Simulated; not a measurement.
# Ti, first-principles data

Ti:
```xyz
2
Lattice="2.9296 0.0000 0.0000 -1.4648 2.5371 0.0000 0.0000 0.0000 4.6333" Properties=species:S:1:pos:R:3 pbc="T T T"
Ti     0.0000     1.6914     3.4750
Ti     1.4648     0.8457     1.1583
```

Space group P6_3/mmc (No. 194), hcp (Mg type); conventional cell a = b = 2.930 Å, c = 4.633 Å, α = β = 90.00°, γ = 120.00°.

Method: the unnamed program at the r²SCAN+D4 level (PAW). The cell and atoms are relaxed at this level. Other levels are named where they apply.

Cell and energy:

```
Item                  Value
---------------  ----------
Volume per atom    17.22 Å³
Density          4.62 g/cm³
```

Electronic structure:

```
Property                                                                     Value
------------------------------------  --------------------------------------------
Electronic character                                             metallic (no gap)
Density of states at the Fermi level  0.77 states/eV per atom (mean over ±0.08 eV)
```

Mechanics:

```
Quantity                                                                                        Result
--------------------------------------------  --------------------------------------------------------
Bulk modulus (Birch–Murnaghan fit)                                                             118 GPa
Pressure derivative B′                                                                             3.4
Elastic constants (relaxed ions, GPa)         C11 = 179, C12 = 99.4, C13 = 76.8, C33 = 198, C44 = 48.1
Mechanical stability                                            stable (all eigenvalues of C positive)
Hill bulk and shear moduli                                                            118 and 46.9 GPa
Young's modulus                                                                                124 GPa
Poisson's ratio                                                                                   0.32
Debye temperature from the elastic constants                                                     412 K
```

Measured values beside these (the calculation is for a static lattice, so differences also hold thermal and zero-point effects unless the basis says static lattice):

| quantity | measured | r²SCAN+D4 | basis and source |
|---|---|---|---|
| V (Å³/atom) | 17.50 | 17.22 | static lattice; 0 K; as given in K. Lejaeghere, V. Van Speybroeck, G. Van Oost et al., Critical reviews in solid state and materials sciences (2013), arXiv:1204.2733 |
| B₀ (GPa) | 108 | 118 | static lattice; 0 K; zero-point energy and finite temperature contributions removed; as given in Vázquez-Parga, Fernández-Martínez, Viñes, J. Chem. Theory Comput. (2023), doi:10.1021/acs.jctc.3c00612 |
| C11 (GPa) | 176 | 179 | 0 K or low temperature; 4 K; as given in Alberto Ferrari, Malte Schröder, Yury Lysogorskiy et al., Modelling and Simulation in Materials Science and Engineering (2019), arXiv:1905.01197 |
| C12 (GPa) | 87.0 | 99.4 | 0 K or low temperature; 4 K; as given in Alberto Ferrari, Malte Schröder, Yury Lysogorskiy et al., Modelling and Simulation in Materials Science and Engineering (2019), arXiv:1905.01197 |
| C13 (GPa) | 68.0 | 76.8 | 0 K or low temperature; 4 K; as given in Alberto Ferrari, Malte Schröder, Yury Lysogorskiy et al., Modelling and Simulation in Materials Science and Engineering (2019), arXiv:1905.01197 |
| C33 (GPa) | 191 | 198 | 0 K or low temperature; 4 K; as given in Alberto Ferrari, Malte Schröder, Yury Lysogorskiy et al., Modelling and Simulation in Materials Science and Engineering (2019), arXiv:1905.01197 |
| C44 (GPa) | 51.0 | 48.1 | 0 K or low temperature; 4 K; as given in Alberto Ferrari, Malte Schröder, Yury Lysogorskiy et al., Modelling and Simulation in Materials Science and Engineering (2019), arXiv:1905.01197 |

Symmetry was held in the r²SCAN+D4 relaxation. The run is not spin-polarised. The pairwise dispersion correction was not fitted to metals. As this level gives no gap, shear constants depend on the k-mesh and smearing (Fermi–Dirac, 0.1 eV here). Axis ratios of metals converge slowly with the k-mesh, so a and c are less sure than the volume.

Potentials: the later of the program's two PAW sets.
